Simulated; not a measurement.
Task: C (diamond, Fd-3m) is relaxed with r²SCAN in a plane-wave PAW code. What lattice parameters of the conventional cell result?

Result: a = 3.560 Å.

Task: Is it a metal or does it have a gap at this level?

Result: A gap of 4.36 eV, indirect.

Measured, for comparison: gap (eV) 5.48 [0 K or low temperature; as given in arXiv:1206.3780] against 4.36; a (Å) 3.553 [static lattice; 0 K; as given in Daniel Mejia-Rodriguez, S. B. Trickey, Physical review. B. (2018), arXiv:1807.09216] against 3.560. The calculation is for a static lattice.

Symmetry was held in the r²SCAN relaxation; phonons on a q-mesh show no instability.

Potentials: the later of the program's two PAW sets.
